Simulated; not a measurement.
Chalcopyrite AgGaSe₂, treated with PBE-D4 (PAW).

Run with plane-wave cutoff 520 eV, 8×8×8 k mesh, Fermi–Dirac smearing 0.01 eV, no spin polarisation, scalar-relativistic PAW data made under PBE.

Shape and atoms are relaxed at each volume.

The direct gap at Γ against volume; x = 100 ln(V/24.543 Å³). One gap is withheld.

| V (Å³/atom) | x | gap (eV) |
|---|---|---|
| 23.561 | -4.08 | ? |
| 24.052 | -2.02 | 0.386 |
| 24.543 | 0.00 | 0.332 |
| 25.033 | 1.98 | 0.282 |
| 25.524 | 3.92 | 0.236 |

Task: Fit a straight line to the rows shown, give the volume deformation potential and predict the withheld gap.

Result: Means of the 4 rows: x̄ = 0.970, ȳ = 0.3090 eV. Σ(x − x̄)(y − ȳ) = -0.4952 and Σ(x − x̄)² = 19.604, so the slope is -0.0253 eV per unit of x, and dE_g/d ln V = -2.5 eV. At x = -4.08: 0.3090 + (-0.0253) × (-4.08 − (0.970)) = 0.437 eV. The run gives 0.443 eV, 0.006 eV above the line, as the curve bends the same way over all rows.

Measured, for comparison: band gap 1.83 eV (temperature not stated, no zero-point or thermal correction, direct or pseudo-direct at Γ; as tabulated in Ghosh et al. (2024), arXiv:2401.16805).

Spin–orbit coupling is not included.

Note: the bulk modulus comes from volumes at which shape and atoms were relaxed.
